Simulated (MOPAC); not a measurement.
Input for MOPAC: PM7 on H2O (SMILES O).

```
PM7 1SCF PRECISE CHARGE=0 THREADS=1
H2O

O      0.06629290 1     0.37067383 1    -0.00444938 1
H      0.92963070 1     0.60299616 1    -0.36283647 1
H     -0.20267787 1    -0.42895236 1    -0.46928015 1
```

The log:

```
*******************************************************************************
 **                                                                           **
 **                              MOPAC v23.2.5                                **
 **                                                                           **
 *******************************************************************************
 ** MOPAC's Digital Object Identifier: https://doi.org/10.5281/zenodo.6511958 **
 **                                                                           **
 ** Please cite the open-source release paper for use of this MOPAC version:  **
 ** J. E. Moussa and J. J. P. Stewart (2026)                                  **
 ** MOPAC: An open-source semiempirical molecular orbital program             **
 ** J. Open Source Softw., 11(119), 8025, https://doi.org/10.21105/joss.08025 **
 *******************************************************************************

                              PM7 CALCULATION RESULTS

 *******************************************************************************
 *  PM7        - The PM7 Hamiltonian to be used
 *
 *
 *
 *                 CHARGE ON SYSTEM = 0
 *
 *
 *
 *  PRECISE    - TIGHTER CRITERIA TO BE USED
 *  1SCF       - DO 1 SCF AND THEN STOP
 *  THREADS=1  - MULTI-THREADING NOT USED
 *  T=         - A TIME OF 172800.0 SECONDS REQUESTED
 *  DUMP=N     - RESTART FILE WRITTEN EVERY 7200.0 SECONDS REQUESTED
 *******************************************************************************
PM7 1SCF PRECISE CHARGE=0 THREADS=1
 H2O

   ATOM   CHEMICAL          X               Y               Z
  NUMBER   SYMBOL      (ANGSTROMS)     (ANGSTROMS)     (ANGSTROMS)

     1       O          0.06629290  *   0.37067383  *  -0.00444938  *
     2       H          0.92963070  *   0.60299616  *  -0.36283647  *
     3       H         -0.20267787  *  -0.42895236  *  -0.46928015  *



          CARTESIAN COORDINATES

    NO.       ATOM           X           Y           Z

     1         O          0.0663      0.3707     -0.0044
     2         H          0.9296      0.6030     -0.3628
     3         H         -0.2027     -0.4290     -0.4693

 General Reference for PM7:
 "Optimization of Parameters for Semiempirical Methods VI: More Modifications to the
 NDDO Approximations and Re-optimization of Parameters", J. J. P. Stewart, J. Mol. Mod., 1:32, 19 (2013)
 https://link.springer.com/article/10.1007/s00894-012-1667-x

           Empirical Formula: H2 O  =     3 atoms



      MOLECULAR POINT GROUP   :   C2v


      RHF CALCULATION, NO. OF DOUBLY OCCUPIED LEVELS = 4


 -------------------------------------------------------------------------------
 PM7 1SCF PRECISE CHARGE=0 THREADS=1
 H2O



     1SCF WAS SPECIFIED, SO BFGS WAS NOT USED
     SCF FIELD WAS ACHIEVED


                              PM7 CALCULATION
                                                       MOPAC v23.2.5 Linux




          FINAL HEAT OF FORMATION =        -57.75249 KCAL/MOL =    -241.63642 KJ/MOL


          COSMO AREA              =         42.40 SQUARE ANGSTROMS
          COSMO VOLUME            =         25.20 CUBIC ANGSTROMS

          IONIZATION POTENTIAL    =         12.074489 EV
          HOMO LUMO ENERGIES (EV) =        -12.074  3.984
          NO. OF FILLED LEVELS    =          4
          MOLECULAR WEIGHT        =         18.0152         POINT GROUP:  C2v

          MOLECULAR DIMENSIONS (Angstroms)

            Atom       Atom       Distance
            H     3    H     2     1.53570
            O     1    H     3     0.58155
            H     2    O     1     0.00000


          SCF CALCULATIONS        =          1





   ATOM   CHEMICAL          X               Y               Z
  NUMBER   SYMBOL      (ANGSTROMS)     (ANGSTROMS)     (ANGSTROMS)

     1       O          0.06629290  *   0.37067383  *  -0.00444938  *
     2       H          0.92963070  *   0.60299616  *  -0.36283647  *
     3       H         -0.20267787  *  -0.42895236  *  -0.46928015  *

                             CARTESIAN COORDINATES

   1    O        0.066292900     0.370673830    -0.004449380
   2    H        0.929630700     0.602996160    -0.362836470
   3    H       -0.202677870    -0.428952360    -0.469280150


           Empirical Formula: H2 O  =     3 atoms



      MOLECULAR POINT GROUP   :   C2v


                  EIGENVALUES
 -29.43866 -17.76964 -14.18906 -12.07449   3.98399   6.30156


              NET ATOMIC CHARGES AND DIPOLE CONTRIBUTIONS

  ATOM NO.   TYPE          CHARGE      No. of ELECS.   s-Pop       p-Pop
    1          O          -0.650344        6.6503     1.81840     4.83194
    2          H           0.325170        0.6748     0.67483
    3          H           0.325174        0.6748     0.67483
 DIPOLE           X         Y         Z       TOTAL
 POINT-CHG.     0.928    -0.886    -1.286     1.817
 HYBRID         0.163    -0.156    -0.226     0.320
 SUM            1.092    -1.042    -1.512     2.136


          ATOMIC ORBITAL ELECTRON POPULATIONS

     Atom    s        px        py        pz
    1  O   1.81840   1.51118   1.58314   1.73761
    2  H   0.67483
    3  H   0.67483

 **********************
 *                    *
 * JOB ENDED NORMALLY *
 *                    *
 **********************




 == MOPAC DONE ==
```

The run finished.

Cost: very roughly 0.010 core-seconds.
